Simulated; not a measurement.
# AlSi (doublet): one geometry, many settings at distance Si1–Al2 = 6.558 Å

What do other methods and options give for AlSi (doublet) at this geometry, and how long do they take?

Method: the settings change from run to run; program: unnamed code, Gaussian basis.

30 further runs of the same task are left out: 6 for a known fault of the program, 17 that didn't finish, 7 set aside as unsound or not needed.

### 1 The geometry

The geometry derives from a PBE0/def2-TZVP stationary point (not a proven minimum). One bond is set to the value named and the two fragments are kept rigid.

2 atoms, charge 0, spin multiplicity 2.

Atoms are counted from 1 here; the program's logs count them from 0.

No contacts short enough for the rule that draws bonds.

### 2 MRCISD+Q(relaxed)(3,3)/STO-3G

Contents of in.yaml:

```yaml
crystal:
  periodic: [false, false, false]
  atoms:
    - {symbol: Si, position_ang: [0.000000, 0.000000, 0.000000]}
    - {symbol: Al, position_ang: [0.000000, 0.000000, 6.558000]}
basis:
  gaussian: {orbitals: STO-3G}
magnetization: {spin_polarized: false, initial_magnetization: 1}
correlation: {method: fic_mrcisd_q_relaxed, electrons: outside_noble_gas, active_space: {window: {electrons: 3, orbitals: 3}}}
accuracy: high
```

Launch:

```console
$ dft run in.yaml --threads 1 --pin off --events-out ev --progress --plain --max-ram 2393MiB
```

Output, shortened:

```text
Functional definition: HF
  name "HF"
  cite "Fock, Z. Phys. 61, 126 (1930) doi:10.1007/BF01340294"
  parent pbe
[...]
253 factors; integrals over basis functions are off by at most 2.5e-9 eV
[...]
mean field -14265.36279128 eV, -524.2424131694 hartree, gradient 7.2e-9 eV, S^2 0.750000; 19 other end points of the search recorded, 0 dependent functions left out
reference -14265.36279128 eV, -524.2424131694 hartree; 14, 13 occupied and 4, 5 virtual orbitals, 253 factors
state -14267.60055118 eV, -524.3246493287 hartree
contracted CI cycle   1: correlation 0.00000000 eV, 0.0000000000 hartree, residual 4.59e0 eV
contracted CI cycle   2: correlation -1.03689022 eV, -0.0381050129 hartree, residual 1.51e-2 eV
contracted CI cycle   3: correlation -1.03690067 eV, -0.0381053969 hartree, residual 2.00e-3 eV
contracted CI cycle   4: correlation -1.03690122 eV, -0.0381054168 hartree, residual 1.82e-3 eV
contracted CI cycle   5: correlation -1.03690168 eV, -0.0381054340 hartree, residual 2.04e-3 eV
contracted CI cycle   6: correlation -1.03690216 eV, -0.0381054515 hartree, residual 1.73e-3 eV
contracted CI cycle   7: correlation -1.03690241 eV, -0.0381054608 hartree, residual 5.38e-4 eV
contracted CI cycle   8: correlation -1.03690243 eV, -0.0381054614 hartree, residual 1.24e-4 eV
contracted CI cycle   9: correlation -1.03690243 eV, -0.0381054614 hartree, residual 6.22e-5 eV
contracted CI cycle  10: correlation -1.03690243 eV, -0.0381054615 hartree, residual 2.67e-5 eV
state -14267.60055118 eV, -524.3246493287 hartree; corrected -14268.69047020 eV, -524.3647031139 hartree
Total energy: -14268.69047020 eV, -524.3647031139 hartree
```

It took 1.8 s on 1 thread of Arm Neoverse N1, shared host.

From the report: 3 determinants; active occupations 1.00, 1.00, 1.00.

### 3 BCCD on UHF/6-31++G**

Contents of in.yaml:

```yaml
crystal:
  periodic: [false, false, false]
  atoms:
    - {symbol: Si, position_ang: [0.000000, 0.000000, 0.000000]}
    - {symbol: Al, position_ang: [0.000000, 0.000000, 6.558000]}
basis:
  gaussian: {orbitals: "6-31++G**"}
magnetization: {spin_polarized: true, initial_magnetization: 1}
correlation: {method: bccd, electrons: valence, diis_vectors: 2}
accuracy: high
scf: {lower_state_search: off}
output: {forces: true}
```

Same command.

Output, shortened:

```text
Functional definition: HF
  name "HF"
  cite "Fock, Z. Phys. 61, 126 (1930) doi:10.1007/BF01340294"
  parent pbe
[...]
670 factors; integrals over basis functions are off by at most 3.5e-9 eV
[...]
mean field -14440.80992019 eV, -530.6899762344 hartree, gradient 7.3e-9 eV, S^2 1.763195; 2 other end points of the search recorded, 0 dependent functions left out
10 core orbitals not correlated: weight in the atoms' cores, before any rotation towards them, 1.000 or more for the frozen orbitals, at most 0.000 for the correlated occupied ones
reference -14440.80992019 eV, -530.6899762344 hartree; 4, 3 occupied and 32, 33 virtual orbitals, 670 factors
second order -1.91565862 eV of doubles, -0.00000000 eV of singles
cycle   1  -2.46476230 eV  change   -5.5e-1 eV  update   7.6e-2
[...]
cycle  59  -2.75135043 eV  change  -9.6e-12 eV  update  8.2e-10
[...]
Total energy: -14443.56127061 eV, -530.7910864976 hartree
Atom 0 at     0.000000     0.000000     0.000000 Å, force    -0.000000    -0.000000     0.014650 eV/Å
Atom 1 at     0.000000     0.000000     6.558000 Å, force     0.000000     0.000000    -0.014650 eV/Å
Dipole moment:    -0.000000    -0.000000     0.030062 e Å
Checks for a lower state left out: starts, cluster_reference, orbital_swaps, neighbouring_geometries, increment
```

Wall time 13 s (1 thread of Arm Neoverse N1, shared host).

From the report: ⟨S²⟩ of the determinant 1.763 (pure doublet: 0.75); correlation -2.7514 eV; largest double amplitude 0.08. The determinant is far from a pure spin state, so its energy mixes those of several spin states (harmless only where they are near-degenerate, as at dissociation).

### 4 CASCI(1,6)/6-31G

Contents of in.yaml:

```yaml
crystal:
  periodic: [false, false, false]
  atoms:
    - {symbol: Si, position_ang: [0.000000, 0.000000, 0.000000]}
    - {symbol: Al, position_ang: [0.000000, 0.000000, 6.558000]}
basis:
  gaussian: {orbitals: 6-31G}
magnetization: {spin_polarized: false, initial_magnetization: 1}
correlation: {active_space: {window: {electrons: 1, orbitals: 6}, fixed_orbitals: true}}
scf: {lower_state_search: off}
```

The command is unchanged.

Output, shortened:

```text
Functional definition: HF
  name "HF"
  cite "Fock, Z. Phys. 61, 126 (1930) doi:10.1007/BF01340294"
  parent pbe
[...]
278 factors; integrals over basis functions are off by at most 3.0e-4 eV
[...]
mean field -14439.01184361 eV, -530.6238981389 hartree, gradient 1.3e-6 eV, S^2 0.750000; 0 other end points of the search recorded, 0 dependent functions left out
reference -14439.01184361 eV, -530.6238981389 hartree; 14, 13 occupied and 12, 13 virtual orbitals, 278 factors
state -14439.01184361 eV, -530.6238981389 hartree
Total energy: -14439.01184361 eV, -530.6238981389 hartree
Checks for a lower state left out: stability, starts, cluster_reference, orbital_swaps, neighbouring_geometries, increment
```

It took 0.21 s on 1 thread of Arm Neoverse N1, shared host.

From the report: 2 determinants; active occupations 1.00, 0.00, 0.00, 0.00, 0.00, 0.00. With so small a space the active step adds no correlation: the energy is the mean field's.

### 5 NEVPT4(SD)(3,4)/def2-SVP

Contents of in.yaml:

```yaml
crystal:
  periodic: [false, false, false]
  atoms:
    - {symbol: Si, position_ang: [0.000000, 0.000000, 0.000000]}
    - {symbol: Al, position_ang: [0.000000, 0.000000, 6.558000]}
basis:
  gaussian: {orbitals: def2-SVP, fitting: {mean_field: def2-universal-jkfit}}
magnetization: {spin_polarized: false, initial_magnetization: 1}
correlation: {method: fic_nevpt4_sd, electrons: valence, active_space: {window: {electrons: 3, orbitals: 4}, states: [{multiplicity: 2, weights: [1, 1, 1, 1]}, {multiplicity: 4, weights: [1]}], root: 1}}
```

The command is unchanged.

Output, shortened:

```text
Functional definition: HF
  name "HF"
  cite "Fock, Z. Phys. 61, 126 (1930) doi:10.1007/BF01340294"
  parent pbe
[...]
256 factors; integrals over basis functions are off by at most 2.1e-3 eV
[...]
mean field -14435.01329630 eV, -530.4769542354 hartree, gradient 3.4e-7 eV, S^2 0.750000; 20 other end points of the search recorded, 0 dependent functions left out
reference -14435.01329630 eV, -530.4769542354 hartree; 14, 13 occupied and 22, 23 virtual orbitals, 256 factors
state -14436.65060065 eV, -530.5371240608 hartree
state -14436.63621614 eV, -530.5365954396 hartree
state -14436.63621614 eV, -530.5365954396 hartree
state -14435.55133497 eV, -530.4967267921 hartree
state -14436.65060065 eV, -530.5371240608 hartree; corrected -14439.65229718 eV, -530.6474343733 hartree
state -14436.63621614 eV, -530.5365954396 hartree; corrected -14439.64022203 eV, -530.6469906198 hartree
[...]
state -14436.63260730 eV, -530.5364628172 hartree; corrected -14439.62912483 eV, -530.6465828052 hartree
state -14435.55248103 eV, -530.4967689090 hartree; corrected -14438.60735740 eV, -530.6090335447 hartree
state -14435.55248103 eV, -530.4967689089 hartree; corrected -14438.60735739 eV, -530.6090335446 hartree
state -14436.65122454 eV, -530.5371469883 hartree
state -14436.65122454 eV, -530.5371469883 hartree; corrected -14439.64506662 eV, -530.6471686553 hartree
state -14436.65060065 eV, -530.5371240608 hartree; corrected -14439.65229718 eV, -530.6474343733 hartree
state -14436.63621614 eV, -530.5365954396 hartree; corrected -14439.64022203 eV, -530.6469906198 hartree
state -14436.63621614 eV, -530.5365954396 hartree; corrected -14439.64022203 eV, -530.6469906198 hartree
state -14435.55133497 eV, -530.4967267921 hartree; corrected -14438.60736823 eV, -530.6090339430 hartree
state -14436.65139730 eV, -530.5371533372 hartree; corrected -14439.65298523 eV, -530.6474596588 hartree
Total energy: -14439.64022203 eV, -530.6469906198 hartree
```

Wall time 14 s (1 thread of Arm Neoverse N1, shared host).

From the report: 6 determinants; active occupations (of the averaged states) 1.00, 0.80, 0.80, 0.40.

### 6 CCSD(T) on UHF/def2-SVPD

Contents of in.yaml:

```yaml
crystal:
  periodic: [false, false, false]
  atoms:
    - {symbol: Si, position_ang: [0.000000, 0.000000, 0.000000]}
    - {symbol: Al, position_ang: [0.000000, 0.000000, 6.558000]}
basis:
  gaussian: {orbitals: def2-SVPD, point_charges: [{charge: 1.00, position_ang: [2.807, 0.979, 0.400]}]}
magnetization: {spin_polarized: true, initial_magnetization: 1}
correlation: {method: ccsd_t, electrons: outside_noble_gas}
output: {forces: true}
```

Same command.

Output, shortened:

```text
Functional definition: HF
  name "HF"
  cite "Fock, Z. Phys. 61, 126 (1930) doi:10.1007/BF01340294"
  parent pbe
[...]
442 factors; integrals over basis functions are off by at most 3.8e-4 eV
[...]
mean field -14437.89023854 eV, -530.5826799130 hartree, gradient 1.9e-6 eV, S^2 1.779990; 50 other end points of the search recorded, 0 dependent functions left out
determinant -14437.89023854 eV, -530.5826799130 hartree, with singles and doubles -14440.90823463 eV, -530.6935892237 hartree
determinant -14437.86636019 eV, -530.5818023995 hartree, with singles and doubles -14440.88622431 eV, -530.6927803592 hartree
determinant -14437.77082897 eV, -530.5782916922 hartree, with singles and doubles -14440.79246440 eV, -530.6893347461 hartree
determinant -14437.76984945 eV, -530.5782556954 hartree, with singles and doubles -14440.79145947 eV, -530.6892978155 hartree
[...]
determinant -14437.08365191 eV, -530.5530384010 hartree, with singles and doubles -14440.52060947 eV, -530.6793442614 hartree
10 core orbitals not correlated: weight in the atoms' cores, before any rotation towards them, 1.000 or more for the frozen orbitals, at most 0.000 for the correlated occupied ones
reference -14437.89023854 eV, -530.5826799130 hartree; 4, 3 occupied and 34, 35 virtual orbitals, 442 factors
second order -2.07478109 eV of doubles, -0.00000000 eV of singles
cycle   1  -3.01680715 eV  change    2.8e-6 eV  update   4.2e-6
[...]
cycle  17  -3.01680520 eV  change    2.9e-9 eV  update   1.2e-8
perturbative correction -0.05837668 eV, -0.0021453035 hartree
[...]
Total energy: -14440.96542043 eV, -530.6956907629 hartree
Atom 0 at     0.000000     0.000000     0.000000 Å, force     0.970367     0.338436     0.190863 eV/Å
Atom 1 at     0.000000     0.000000     6.558000 Å, force     0.013408     0.004676    -0.082001 eV/Å
Dipole moment:    -0.681838    -0.237805     0.262395 e Å
```

Run time: 85 s. Hardware: 1 thread of Arm Neoverse N1, shared host.

From the report: ⟨S²⟩ of the determinant 1.780 (pure doublet: 0.75); correlation -3.0752 eV; T1 0.020; largest double amplitude 0.11. The determinant is far from a pure spin state, so its energy mixes those of several spin states (harmless only where they are near-degenerate, as at dissociation).

### 7 The runs in one table

```csv
level,correlated,functions,energy (eV),time
"MRCISD+Q(relaxed)(3,3)/STO-3G",outside noble gas,18,-14268.6905,1.8 s
BCCD on UHF/6-31++G**,valence,46,-14443.5613,13 s
"CASCI(1,6)/6-31G",,26,-14439.0118,0.21 s
"NEVPT4(SD)(3,4)/def2-SVP (excited root 1 of an average)",valence,36,-14439.6402,14 s
CCSD(T) on UHF/def2-SVPD (beside a point charge),outside noble gas,48,-14440.9654,85 s
```

### 8 Results

| quantity | value |
| --- | --- |
| runs | 5 |
| quickest | CASCI(1,6)/6-31G, 0.21 s |
| slowest | CCSD(T) on UHF/def2-SVPD (beside a point charge), 85 s |

Total energies in different bases, with other cores or another treatment of relativity can't be set against each other. CCSD(T) on UHF/def2-SVPD (beside a point charge) took 405 times as long as CASCI(1,6)/6-31G; the jobs differ in more than the method.
